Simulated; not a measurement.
# B3LYP/6-31G(d) (Cartesian functions) run of CH4O (methanol)

What is the vertical ionisation energy of CH4O (methanol) at B3LYP/6-31G* (Cartesian functions)? 

The results are computed with an electronic-structure code.

55 further runs of the same task are left out: 55 set aside as unsound or not needed.

**What was measured.**

NIST CCCBDB quotes, for the gas: vertical ionisation energy 10.96 eV.

How close the calculation comes is told below.

## (1) Starting point

CH4O: 6 atoms, total charge 0, spin state singlet. SMILES: `CO`. The coordinates come from a PBE0-D4/def2-TZVP relaxation.

Bond lengths: C1–O2 1.409 Å, C1–H3 1.090 Å, C1–H4 1.097 Å, C1–H5 1.097 Å, O2–H6 0.959 Å. Angles: C1–O2–H6 108.5°, O2–C1–H3 107.0°, O2–C1–H4 112.4°, O2–C1–H5 112.4°, H3–C1–H4 108.1°, H3–C1–H5 108.1°, H4–C1–H5 108.6°.

## (2) A single-point energy at B3LYP/6-31G(d) (Cartesian functions)

in.yaml

```yaml
crystal:
  periodic: [false, false, false]
  atoms:
    - symbol: C
      position_ang: [-0.088400, -0.207400, -0.275700]
    - symbol: O
      position_ang: [-0.165000, 0.316500, 1.030100]
    - symbol: H
      position_ang: [-0.864700, -0.968400, -0.360900]
    - symbol: H
      position_ang: [0.878800, -0.683600, -0.479200]
    - symbol: H
      position_ang: [-0.272700, 0.554400, -1.043400]
    - symbol: H
      position_ang: [0.512100, 0.988500, 1.129100]
basis:
  gaussian: {orbitals: "6-31G*"}
accuracy: high
hamiltonian: {xc: {name: B3LYP}}
output: {orbitals: {seedname: orbitals}}
```

Run with:

```sh
$ dft run in.yaml --threads 1 --pin off --max-ram 3480MiB --events-out events.jsonl --progress --plain --runs-dir runs
```

Standard output:

```text
Warning: RAYON_NUM_THREADS=1 ignored (pool sized by the plan → 1); use --threads N
Functional definition: B3LYP
  name "B3LYP"
  parameter a0 = 0.2
  parameter ax = 0.72
  parameter ac = 0.81
  exchange = (1 - a0 - ax)*slater_x + ax*b88_x + a0*exact_x
  correlation = (1 - ac)*vwn_rpa_c + ac*lyp_c
829 factors; integrals over basis functions are off by at most 2.7e-9 eV
mean field evaluation 1: about -3145.0100 eV, gradient 4.4e1 eV
mean field evaluation 2: about -3142.4139 eV, gradient 5.9e1 eV
mean field evaluation 4: about -3148.7428 eV, gradient 1.8e0 eV
mean field evaluation 8: about -3148.7441 eV, gradient 1.7e-2 eV
mean field evaluation 16: about -3148.7441 eV, gradient 7.9e-8 eV
mean field -3148.74407683 eV, -115.7142105280 hartree, gradient 1.4e-8 eV, S^2 0.000000; 0 other end points of the search recorded, 0 dependent functions left out
reference -3148.74410235 eV, -115.7142114659 hartree; 9, 9 occupied and 29, 29 virtual orbitals, 829 factors
Total energy: -3148.74410235 eV, -115.7142114659 hartree
```

Run time: 1.1 s. Hardware: 1 thread of Arm Neoverse V2, shared host; peak memory 0.099 GiB.

## (3) The doublet cation at the same level

input.yaml

```yaml
crystal:
  periodic: [false, false, false]
  atoms:
    - symbol: C
      position_ang: [-0.088400, -0.207400, -0.275700]
    - symbol: O
      position_ang: [-0.165000, 0.316500, 1.030100]
    - symbol: H
      position_ang: [-0.864700, -0.968400, -0.360900]
    - symbol: H
      position_ang: [0.878800, -0.683600, -0.479200]
    - symbol: H
      position_ang: [-0.272700, 0.554400, -1.043400]
    - symbol: H
      position_ang: [0.512100, 0.988500, 1.129100]
basis:
  gaussian:
    orbitals: "6-31G*"
total_charge: 1
magnetization:
  spin_polarized: true
  initial_magnetization: 1
hamiltonian:
  xc: {name: B3LYP}
accuracy: high
output:
  orbitals: {seedname: orbitals}
```

Run with:

```sh
$ dft run input.yaml --threads 1 --pin off --max-ram 3480MiB --events-out events.jsonl --progress --plain --runs-dir runs
```

Standard output, cut to the lines that bear on the results:

```text
Warning: RAYON_NUM_THREADS=1 ignored (pool sized by the plan → 1); use --threads N
[... 7 set-up lines as earlier in the session ...]
828 factors; integrals over basis functions are off by at most 2.9e-9 eV
mean field evaluation 1: about -3128.9357 eV, gradient 4.8e1 eV
mean field evaluation 2: about -3119.2624 eV, gradient 6.9e1 eV
mean field evaluation 4: about -3137.8352 eV, gradient 6.6e0 eV
mean field evaluation 8: about -3138.0964 eV, gradient 5.9e-2 eV
mean field evaluation 16: about -3138.0964 eV, gradient 8.9e-6 eV
mean field -3138.09643206 eV, -115.3229167999 hartree, gradient 5.4e-8 eV, S^2 0.753665; 0 other end points of the search recorded, 0 dependent functions left out
reference -3138.09645645 eV, -115.3229176963 hartree; 9, 8 occupied and 29, 30 virtual orbitals, 828 factors
Total energy: -3138.09645645 eV, -115.3229176963 hartree
```

Wall time 2.5 s (1 thread of Arm Neoverse V2, shared host); peak memory 0.13 GiB.

## (4) Results

Level: B3LYP/6-31G* (Cartesian functions).

| quantity | value |
| --- | --- |
| singlet CH4O: total energy | -115.71421 Eh |
| singlet CH4O: HOMO energy | -7.19 eV |
| singlet CH4O: LUMO energy | 2.11 eV |
| singlet CH4O: HOMO–LUMO gap | 9.29 eV |
| doublet cation: total energy | -115.32292 Eh |
| doublet cation: HOMO energy (highest over α and β) | -17.95 eV |
| doublet cation: LUMO energy (lowest over α and β) | -14.07 eV |
| doublet cation: ⟨S²⟩ | 0.754 |
| vertical ionisation energy (to the doublet cation) | 10.648 eV |

In words: The vertical ionisation energy comes to 10.65 eV (246 kcal/mol). −ε(HOMO) before ionisation, 7.19 eV, is 3.46 eV below this ionisation energy. The measured vertical value is 10.96 eV (NIST CCCBDB): this level is 0.31 eV (2.8 %) too low.
